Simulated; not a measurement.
# AlO2+ (triplet): trial inputs and their diagnosis

3 inputs are run for AlO2+ (triplet) as typed; the log has to tell whether the result can be used and what must change.

Computed with an electronic-structure code, Gaussian basis. Level: the settings change from run to run.

41 further runs of the same task are left out: 16 for a known fault of the program, 14 that didn't finish, 11 set aside as unsound or not needed. Runs told in other sessions of the task aren't counted.

### 1 What is computed

The geometry is a PBE0/def2-TZVP stationary point (not a proven minimum) of the parent state, kept for this charge and spin.

3 atoms, charge 1, spin multiplicity 3.

Atoms are counted from 1 here; the program's logs count them from 0.

Bond lengths: Al1–O2 1.756 Å, Al1–O3 1.756 Å. Angles: O2–Al1–O3 110.8°.

### 2 Input 1

File in.yaml:

```yaml
crystal:
  periodic: [false, false, false]
  atoms:
    - {symbol: Al, position_ang: [0.000000, -0.540753, 0.000000]}
    - {symbol: O, position_ang: [0.000000, 0.455965, -1.445843]}
    - {symbol: O, position_ang: [0.000000, 0.455965, 1.445843]}
basis:
  gaussian: {orbitals: 6-31G}
total_charge: 1
magnetization: {spin_polarized: false, initial_magnetization: 3}
correlation: {method: sc_nevpt2, electrons: valence, active_space: {window: {electrons: 2, orbitals: 8}, states: [{multiplicity: 3, weights: [1, 1, 0.5]}], root: 1}}
output: {forces: true}
```

Run with:

```
$ dft run in.yaml --threads 1 --pin off --events-out ev --progress --plain --max-ram 2393MiB
```

What it wrote:

```text
Error: a molecule whose nuclei and cores have a total charge of 29 cannot have a net charge of 1 together with 3 unpaired electrons
```

It took 0.03 s on 1 thread of Arm Neoverse V1, shared host.

What is wrong: The run was refused. The number of unpaired electrons doesn't fit the electron count. Cure: make charge and initial_magnetization agree.

### 3 Input 2

File in.yaml:

```yaml
crystal:
  periodic: [false, false, false]
  atoms:
    - {symbol: Al, position_ang: [0.000000, -0.540753, 0.000000]}
    - {symbol: O, position_ang: [0.000000, 0.455965, -1.445843]}
    - {symbol: O, position_ang: [0.000000, 0.455965, 1.445843]}
basis:
  gaussian: {orbitals: cc-pVDZ, fitting: {mean_field: def2-universal-jkfit}}
total_charge: 1
magnetization: {spin_polarized: false, initial_magnetization: 2}
correlation: {method: fic_mrcisd_q, electrons: outside_noble_gas, active_space: {window: {electrons: 4, orbitals: 4}, places: [1, 2]}}
scf: {lower_state_search: full}
```

Launched as before.

What it wrote:

```text
Error: invalid value for `correlation.active_space`: name one of window, places and ras
```

Run time: 0.03 s. Hardware: 1 thread of Arm Neoverse V1, shared host.

What is wrong: The run was refused. The active space is defined twice. Cure: keep one definition.

### 4 Input 3

File in.yaml:

```yaml
crystal:
  periodic: [false, false, false]
  atoms:
    - {symbol: Al, position_ang: [0.000000, -0.540753, 0.000000]}
    - {symbol: O, position_ang: [0.000000, 0.455965, -1.445843]}
    - {symbol: O, position_ang: [0.000000, 0.455965, 1.445843]}
basis:
  gaussian: {orbitals: cc-pVDZ}
total_charge: 1
magnetization: {spin_polarized: false, initial_magnetization: 2}
correlation: {method: mp2, frozen_orbitals: {Al: 0}}
```

Launched as before.

What it wrote:

```text
Functional definition: HF
  name "HF"
  cite "Fock, Z. Phys. 61, 126 (1930) doi:10.1007/BF01340294"
  parent pbe
  exchange = exact_x
  correlation = 0
Error: "frozen_orbitals" has no count for O
```

It took 0.03 s on 1 thread of Arm Neoverse V1, shared host.

What is wrong: The run was refused. Cure: leave frozen_orbitals out, or give each element a count that its core has.

### 5 How the runs ended

| input | level | ended | cause | time |
| --- | --- | --- | --- | --- |
| 1 | NEVPT2(2,8)/6-31G | refused | the number of unpaired electrons doesn't fit the electron count | 0.03 s |
| 2 | MRCISD+Q(4,4)/cc-pVDZ | refused | the active space is defined twice | 0.03 s |
| 3 | MP2 on ROHF/cc-pVDZ | refused | the frozen-orbital counts are incomplete or too large | 0.03 s |

3 refused.
